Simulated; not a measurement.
The molecule CS, closed-shell singlet (the spin of the measured ground state).

The constants come from a fifth-degree fit in 1/R (seven points, main isotopes). Runs in def2 and cc sets follow the lowest solution found near the PBE0 minimum. The singlet is held restricted.

Cores are frozen in the correlated methods. CBS(a, b) extrapolates the correlation energy as X⁻³ and adds the Hartree–Fock energy of set b.

Codes used: unnamed code (Gaussian basis) for Hartree–Fock, density functionals and correlated methods. Values without a source in brackets are computed.

Quantity: ω_e, from seven points a level.

Costs are ratios of core time to PBE/def2-TZVPP (roughly 2.1 s), for whole runs (searches for the state included, and forces where a run took them) on one shared machine, so rough; each error counts from the measured 1285.2 cm⁻¹ [Irikura, J. Phys. Chem. Ref. Data 36, 389 (2007)].

A star marks coupled-cluster runs past 200 virtual orbitals, where the program's memory plan changes under this machine's limit, so their costs aren't comparable with smaller runs.

```tsv
level	basis functions	cost
PBE/def2-TZVPP	73	×1
BHLYP/def2-TZVPP	73	×1
B97M-V/def2-TZVPP	73	×2
CCSD(T)/def2-TZVPP	73	×2
wB97X-V/def2-TZVPP	73	×2
wB97M-V/def2-TZVPP	73	×3
CCSD(T)/aug-cc-pV(T+d)Z	101	×6
CCSD(T)/def2-QZVPP	127	×10
CCSD(T)/CBS(def2-TZVPP, def2-QZVPP)	-	×10
CCSD(T)/aug-cc-pV(Q+d)Z	169	×30
CCSD(T)/aug-cc-pV(5+d)Z	263	×100*
CCSD(T)/CBS(aug-cc-pV(Q+d)Z, aug-cc-pV(5+d)Z)	-	×100*
```

Task: Which is the cheapest listed level whose error stays within 13 cm⁻¹?

Result: CCSD(T)/def2-TZVPP (-6 cm⁻¹, cost ×2).

Task: What does the step from CCSD(T)/aug-cc-pV(T+d)Z to CCSD(T)/aug-cc-pV(Q+d)Z cost and buy?

Result: 101 to 169 functions, cost ×5 (rough); the error goes from -15 to -5 cm⁻¹.

Each error (cm⁻¹): PBE/def2-TZVPP -21; BHLYP/def2-TZVPP 95; B97M-V/def2-TZVPP 37; CCSD(T)/def2-TZVPP -6; wB97X-V/def2-TZVPP 84; wB97M-V/def2-TZVPP 74; CCSD(T)/aug-cc-pV(T+d)Z -15; CCSD(T)/def2-QZVPP -4; CCSD(T)/CBS(def2-TZVPP, def2-QZVPP) -1; CCSD(T)/aug-cc-pV(Q+d)Z -5; CCSD(T)/aug-cc-pV(5+d)Z -1; CCSD(T)/CBS(aug-cc-pV(Q+d)Z, aug-cc-pV(5+d)Z) 2.

The program is a code for electronic structure.
